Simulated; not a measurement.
# C₂ (triplet): wave-function methods side by side at distance C1–C2 = 1.301 Å, 6-31G, part 2 of 2

Gaussian basis; 6-31G, core rule «outside noble gas», up to 2 orbitals frozen. The steps go on from the part before.

### 11 CCSDTQ on UHF

in.yaml reads:

```yaml
crystal:
  periodic: [false, false, false]
  atoms:
    - {symbol: C, position_ang: [0.000000, 0.000000, 0.000000]}
    - {symbol: C, position_ang: [0.000000, 0.000000, 1.301443]}
basis:
  gaussian: {orbitals: 6-31G}
magnetization: {spin_polarized: true, initial_magnetization: 2}
correlation: {method: ccsdtq, electrons: outside_noble_gas}
```

On the command line:

```
> dft run in.yaml --threads 1 --pin off --events-out ev --progress --plain --max-ram 2393MiB
```

Standard output, shortened:

```text
Functional definition: HF
  name "HF"
  cite "Fock, Z. Phys. 61, 126 (1930) doi:10.1007/BF01340294"
  parent pbe
[...]
404 factors; integrals over basis functions are off by at most 3.6e-8 eV
[...]
mean field -2053.23688498 eV, -75.4550637891 hartree, gradient 3.0e-6 eV, S^2 2.286931; 18 other end points of the search recorded, 0 dependent functions left out
determinant -2053.23688498 eV, -75.4550637891 hartree, with singles and doubles -2057.40038439 eV, -75.6080695704 hartree
determinant -2053.03387481 eV, -75.4476033027 hartree, with singles and doubles -2057.41711167 eV, -75.6086842864 hartree
determinant -2052.97207458 eV, -75.4453321865 hartree, with singles and doubles -2057.46685694 eV, -75.6105123914 hartree
determinant -2052.82890772 eV, -75.4400709014 hartree, with singles and doubles -2056.21648485 eV, -75.5645620646 hartree
[...]
determinant -2053.23688498 eV, -75.4550637891 hartree, with singles and doubles -2057.48122218 eV, -75.6110403044 hartree
determinant -2053.03387481 eV, -75.4476033027 hartree, with singles and doubles -2057.49256866 eV, -75.6114572796 hartree
determinant -2052.97207458 eV, -75.4453321865 hartree, with singles and doubles -2057.50001097 eV, -75.6117307797 hartree
determinant -2052.78467162 eV, -75.4384452545 hartree, with singles and doubles -2057.50567996 eV, -75.6119391112 hartree
2 core orbitals not correlated: weight in the atoms' cores, before any rotation towards them, 1.000 or more for the frozen orbitals, at most 0.000 for the correlated occupied ones
reference -2052.78467162 eV, -75.4384452545 hartree; 5, 3 occupied and 11, 13 virtual orbitals, 404 factors
second order -4.33469430 eV of doubles, -0.00000000 eV of singles
cycle   1  -4.33486469 eV  change   -7.8e-2 eV  update   9.6e-2
[...]
cycle  19  -5.01086868 eV  change    3.9e-7 eV  update   2.6e-7
WARN: these amplitudes may be one of several solutions (largest doubles amplitude 0.17, level shift 0.42 eV)
Total energy: -2057.79554029 eV, -75.6225912819 hartree
```

Run time: 18 s. Hardware: 1 thread of Arm Neoverse V2, shared host.

From the report: ⟨S²⟩ of the determinant 2.011 (pure triplet: 2.00); correlation -5.0109 eV; T1 0.020; largest double amplitude 0.17. The report flags that the cluster equations may have other roots.

### 12 CASSCF and MRCISD+Q, 4 electrons in 4 orbitals

in.yaml reads:

```yaml
crystal:
  periodic: [false, false, false]
  atoms:
    - {symbol: C, position_ang: [0.000000, 0.000000, 0.000000]}
    - {symbol: C, position_ang: [0.000000, 0.000000, 1.301443]}
basis:
  gaussian: {orbitals: 6-31G}
magnetization: {spin_polarized: false, initial_magnetization: 2}
correlation: {method: fic_mrcisd_q, electrons: outside_noble_gas, active_space: {window: {electrons: 4, orbitals: 4}}}
```

The command is unchanged.

Standard output, shortened:

```text
Functional definition: HF
  name "HF"
  cite "Fock, Z. Phys. 61, 126 (1930) doi:10.1007/BF01340294"
  parent pbe
[...]
254 factors; integrals over basis functions are off by at most 2.3e-4 eV
[...]
mean field -2052.89673802 eV, -75.4425636187 hartree, gradient 1.1e-6 eV, S^2 2.000000; 13 other end points of the search recorded, 0 dependent functions left out
reference -2052.77205566 eV, -75.4379816268 hartree; 7, 5 occupied and 11, 13 virtual orbitals, 254 factors
state -2053.91414757 eV, -75.4799527302 hartree
contracted CI cycle   1: correlation 0.00000000 eV, 0.0000000000 hartree, residual 1.27e1 eV
contracted CI cycle   2: correlation -2.82636093 eV, -0.1038668483 hartree, residual 3.04e0 eV
contracted CI cycle   3: correlation -3.07959998 eV, -0.1131732120 hartree, residual 1.57e0 eV
contracted CI cycle   4: correlation -3.16758900 eV, -0.1164067488 hartree, residual 1.07e0 eV
contracted CI cycle   5: correlation -3.21415601 eV, -0.1181180547 hartree, residual 7.02e-1 eV
contracted CI cycle   6: correlation -3.22859062 eV, -0.1186485167 hartree, residual 2.84e-1 eV
contracted CI cycle   7: correlation -3.23059776 eV, -0.1187222779 hartree, residual 1.02e-1 eV
contracted CI cycle   8: correlation -3.23085570 eV, -0.1187317570 hartree, residual 4.09e-2 eV
contracted CI cycle   9: correlation -3.23090043 eV, -0.1187334010 hartree, residual 1.64e-2 eV
contracted CI cycle  10: correlation -3.23090740 eV, -0.1187336570 hartree, residual 5.39e-3 eV
contracted CI cycle  11: correlation -3.23090807 eV, -0.1187336815 hartree, residual 1.71e-3 eV
contracted CI cycle  12: correlation -3.23090813 eV, -0.1187336839 hartree, residual 6.82e-4 eV
contracted CI cycle  13: correlation -3.23090814 eV, -0.1187336843 hartree, residual 2.60e-4 eV
state -2053.91414757 eV, -75.4799527302 hartree; corrected -2057.70841348 eV, -75.6193894305 hartree
Total energy: -2057.70841348 eV, -75.6193894305 hartree
```

Run time: 0.51 s. Hardware: 1 thread of Arm Neoverse V2, shared host.

From the report: 10 determinants; active occupations 1.88, 1.00, 1.00, 0.12.

### 13 CASSCF and NEVPT2, 4 electrons in 4 orbitals

in.yaml reads:

```yaml
crystal:
  periodic: [false, false, false]
  atoms:
    - {symbol: C, position_ang: [0.000000, 0.000000, 0.000000]}
    - {symbol: C, position_ang: [0.000000, 0.000000, 1.301443]}
basis:
  gaussian: {orbitals: 6-31G}
magnetization: {spin_polarized: false, initial_magnetization: 2}
correlation: {method: sc_nevpt2, electrons: outside_noble_gas, active_space: {window: {electrons: 4, orbitals: 4}}}
```

Same command.

Standard output, shortened:

```text
Functional definition: HF
  name "HF"
  cite "Fock, Z. Phys. 61, 126 (1930) doi:10.1007/BF01340294"
  parent pbe
[...]
254 factors; integrals over basis functions are off by at most 2.3e-4 eV
[...]
mean field -2052.89673802 eV, -75.4425636187 hartree, gradient 1.1e-6 eV, S^2 2.000000; 13 other end points of the search recorded, 0 dependent functions left out
reference -2052.77205566 eV, -75.4379816268 hartree; 7, 5 occupied and 11, 13 virtual orbitals, 254 factors
state -2053.91414757 eV, -75.4799527302 hartree
state -2053.91414757 eV, -75.4799527302 hartree; corrected -2056.51069967 eV, -75.5753742599 hartree
Total energy: -2056.51069967 eV, -75.5753742599 hartree
```

It took 0.3 s on 1 thread of Arm Neoverse V2, shared host.

From the report: 10 determinants; active occupations 1.88, 1.00, 1.00, 0.12.

### 14 CASSCF and MRCISD+Q, 8 electrons in 8 orbitals

in.yaml reads:

```yaml
crystal:
  periodic: [false, false, false]
  atoms:
    - {symbol: C, position_ang: [0.000000, 0.000000, 0.000000]}
    - {symbol: C, position_ang: [0.000000, 0.000000, 1.301443]}
basis:
  gaussian: {orbitals: 6-31G}
magnetization: {spin_polarized: false, initial_magnetization: 2}
correlation: {method: fic_mrcisd_q, electrons: outside_noble_gas, active_space: {window: {electrons: 8, orbitals: 8}, shells: [{species: C, l: s, shell: 2}, {species: C, l: p, shell: 2}]}}
```

Same command.

Standard output, shortened:

```text
Functional definition: HF
  name "HF"
  cite "Fock, Z. Phys. 61, 126 (1930) doi:10.1007/BF01340294"
  parent pbe
[...]
404 factors; integrals over basis functions are off by at most 3.6e-8 eV
[...]
mean field -2052.89692506 eV, -75.4425704924 hartree, gradient 1.8e-6 eV, S^2 2.000000; 13 other end points of the search recorded, 0 dependent functions left out
reference -2052.89692506 eV, -75.4425704924 hartree; 7, 5 occupied and 11, 13 virtual orbitals, 404 factors
state -2056.50617057 eV, -75.5752078183 hartree
contracted CI cycle   1: correlation 0.00000000 eV, 0.0000000000 hartree, residual 8.48e0 eV
contracted CI cycle   2: correlation -1.21437275 eV, -0.0446273754 hartree, residual 1.67e0 eV
contracted CI cycle   3: correlation -1.25834643 eV, -0.0462433785 hartree, residual 3.29e-1 eV
contracted CI cycle   4: correlation -1.26019972 eV, -0.0463114854 hartree, residual 7.00e-2 eV
contracted CI cycle   5: correlation -1.26027853 eV, -0.0463143816 hartree, residual 1.58e-2 eV
contracted CI cycle   6: correlation -1.26028235 eV, -0.0463145220 hartree, residual 3.67e-3 eV
contracted CI cycle   7: correlation -1.26028253 eV, -0.0463145289 hartree, residual 7.44e-4 eV
state -2056.50617057 eV, -75.5752078183 hartree; corrected -2057.79690021 eV, -75.6226412580 hartree
Total energy: -2057.79690021 eV, -75.6226412580 hartree
Checks for a lower state left out: starts, orbital_swaps
```

Wall time 2.1 s (1 thread of Arm Neoverse V2, shared host).

From the report: 608 determinants; active occupations 1.98, 1.91, 1.90, 1.05, 0.96, 0.10, 0.08, 0.02.

### 15 CASSCF and NEVPT2, 8 electrons in 8 orbitals

in.yaml reads:

```yaml
crystal:
  periodic: [false, false, false]
  atoms:
    - {symbol: C, position_ang: [0.000000, 0.000000, 0.000000]}
    - {symbol: C, position_ang: [0.000000, 0.000000, 1.301443]}
basis:
  gaussian: {orbitals: 6-31G}
magnetization: {spin_polarized: false, initial_magnetization: 2}
correlation: {method: sc_nevpt2, electrons: outside_noble_gas, active_space: {window: {electrons: 8, orbitals: 8}, shells: [{species: C, l: s, shell: 2}, {species: C, l: p, shell: 2}]}}
```

Launched as before.

Standard output, shortened:

```text
Functional definition: HF
  name "HF"
  cite "Fock, Z. Phys. 61, 126 (1930) doi:10.1007/BF01340294"
  parent pbe
[...]
404 factors; integrals over basis functions are off by at most 3.6e-8 eV
[...]
mean field -2052.89692506 eV, -75.4425704924 hartree, gradient 1.8e-6 eV, S^2 2.000000; 13 other end points of the search recorded, 0 dependent functions left out
reference -2052.89692506 eV, -75.4425704924 hartree; 7, 5 occupied and 11, 13 virtual orbitals, 404 factors
state -2056.50617057 eV, -75.5752078183 hartree
state -2056.50617057 eV, -75.5752078183 hartree; corrected -2057.44566598 eV, -75.6097336381 hartree
Total energy: -2057.44566598 eV, -75.6097336381 hartree
Checks for a lower state left out: starts, orbital_swaps
```

Wall time 1.6 s (1 thread of Arm Neoverse V2, shared host).

From the report: 608 determinants; active occupations 1.98, 1.91, 1.90, 1.05, 0.96, 0.10, 0.08, 0.02.

### 16 Full CI

in.yaml reads:

```yaml
crystal:
  periodic: [false, false, false]
  atoms:
    - {symbol: C, position_ang: [0.000000, 0.000000, 0.000000]}
    - {symbol: C, position_ang: [0.000000, 0.000000, 1.301443]}
basis:
  gaussian: {orbitals: 6-31G}
magnetization: {spin_polarized: false, initial_magnetization: 2}
correlation: {method: fci, electrons: outside_noble_gas}
```

Launched as before.

Standard output, shortened:

```text
Functional definition: HF
  name "HF"
  cite "Fock, Z. Phys. 61, 126 (1930) doi:10.1007/BF01340294"
  parent pbe
[...]
404 factors; integrals over basis functions are off by at most 3.6e-8 eV
[...]
mean field -2052.89692506 eV, -75.4425704924 hartree, gradient 1.8e-6 eV, S^2 2.000000; 13 other end points of the search recorded, 0 dependent functions left out
[...]
determinant -2052.77219797 eV, -75.4379868564 hartree, with singles and doubles -2056.21513472 eV, -75.5645124483 hartree
determinant -2052.64282746 eV, -75.4332325778 hartree, with singles and doubles -2057.49214008 eV, -75.6114415295 hartree
2 core orbitals not correlated: weight in the atoms' cores, before any rotation towards them, 1.000 or more for the frozen orbitals, at most 0.000 for the correlated occupied ones
reference -2052.77219797 eV, -75.4379868564 hartree; 5, 3 occupied and 11, 13 virtual orbitals, 404 factors
state -2057.80021842 eV, -75.6227631999 hartree
2 core orbitals not correlated: weight in the atoms' cores, before any rotation towards them, 1.000 or more for the frozen orbitals, at most 0.000 for the correlated occupied ones
state -2057.80111403 eV, -75.6227961131 hartree
Total energy: -2057.80111403 eV, -75.6227961131 hartree
```

Wall time 8 s (1 thread of Arm Neoverse V2, shared host).

From the report: 413,952 determinants, symmetry B2u.

### 17 How many determinants matter

Natural occupations of the FCI state about the gap (report; correlated orbitals 1 to 10): 1.976, 1.897, 1.887, 1.043, 0.963, 0.104, 0.073, 0.020, 0.009, 0.008. The count of effectively unpaired electrons, Σ n²(2 − n)², is 2.14; a single determinant of this spin has 2.

### 18 Misses and costs

The yardstick is full CI for this spin, exact in this basis with these frozen cores. Rows without a time come out of other runs: HF, MP2 and CCSD of CCSD(T), CCSDT of CCSDT(Q), CASSCF and MRCISD of the multireference runs. The times of RCCSD(T), UCCSD(T) include forces.

| method | energy from the lowest RHF (kJ/mol) | from FCI (kJ/mol) | time |
| --- | --- | --- | --- |
| RMP2 | -422.0 | +51.2 |  |
| UMP2 | -407.4 | +65.8 |  |
| CISD | -409.4 | +63.8 | 0.54 s |
| RCCSD | -443.4 | +29.8 |  |
| UCCSD | -444.7 | +28.5 |  |
| RCCSD(T) | -465.3 | +7.9 | 0.81 s |
| UCCSD(T) | -465.5 | +7.7 | 1.1 s |
| BCCD(T) | -464.9 | +8.3 | 0.85 s |
| RCCSDT | -467.6 | +5.6 |  |
| UCCSDT | -467.9 | +5.3 |  |
| CISDTQ | -471.1 | +2.1 | 1.7 s |
| RCCSDT(Q) | -472.5 | +0.7 | 2.9 s |
| UCCSDT(Q) | -472.5 | +0.7 | 3 s |
| RCCSDTQ | -472.6 | +0.6 | 18 s |
| UCCSDTQ | -472.7 | +0.5 | 18 s |
| CASSCF pair | -98.2 | +375.0 |  |
| NEVPT2 pair | -348.7 | +124.5 | 0.3 s |
| MRCISD pair | -409.9 | +63.3 |  |
| MRCISD+Q pair | -464.3 | +8.9 | 0.51 s |
| CASSCF valence | -348.3 | +124.9 |  |
| NEVPT2 valence | -438.9 | +34.3 | 1.6 s |
| MRCISD valence | -469.9 | +3.3 |  |
| MRCISD+Q valence | -472.8 | +0.4 | 2.1 s |
| FCI | -473.2 | 0 | 8 s |

Among the levels timed on like hardware and quicker than the yardstick, those that no quicker one beats, quickest first: NEVPT2 pair (0.3 s, +124.5 kJ/mol); MRCISD+Q pair (0.51 s, +8.9 kJ/mol); RCCSD(T) (0.81 s, +7.9 kJ/mol); UCCSD(T) (1.1 s, +7.7 kJ/mol); CISDTQ (1.7 s, +2.1 kJ/mol); MRCISD+Q valence (2.1 s, +0.4 kJ/mol).

Left out of the table: RHF, UHF (another determinant or state than the rows shown).


### 19 Summary of results

This closing draws on all 2 parts.

| quantity | value |
| --- | --- |
| FCI below the RHF energy | -4.9044 eV |
| RMP2 from FCI | +51.2 kJ/mol |
| UMP2 from FCI | +65.8 kJ/mol |
| RCCSD from FCI | +29.8 kJ/mol |
| RCCSD(T) from FCI | +7.9 kJ/mol |
| UCCSD(T) from FCI | +7.7 kJ/mol |
| RCCSDT(Q) from FCI | +0.7 kJ/mol |
| UCCSDT(Q) from FCI | +0.7 kJ/mol |
| NEVPT2 pair from FCI | +124.5 kJ/mol |
| MRCISD+Q pair from FCI | +8.9 kJ/mol |
| NEVPT2 valence from FCI | +34.3 kJ/mol |
| levels within 1 kcal/mol (43 meV) | CISDTQ, RCCSDT(Q), UCCSDT(Q), RCCSDTQ, UCCSDTQ, MRCISD valence, MRCISD+Q valence |
| T1 diagnostic | 0.020 |
| effectively unpaired electrons | 2.14 |

In words: RCCSD(T) misses by +7.9 kJ/mol, 1.7 % of the correlation energy. One determinant dominates. Of the multireference levels listed MRCISD+Q valence comes nearest in total energy (+0.4 kJ/mol), which doesn't show that its space is the better one. Coupled cluster took another determinant than the lowest Hartree-Fock one. These misses are within one basis, not against nature; the frozen cores of restricted and unrestricted runs differ, which can shift their rows.

For cost: MRCISD+Q valence gets within 0.4 kJ/mol in 2.1 s, where FCI took 8 s; the quickest level in the cost chart, NEVPT2 pair, takes 0.3 s and misses by 124.5 kJ/mol.
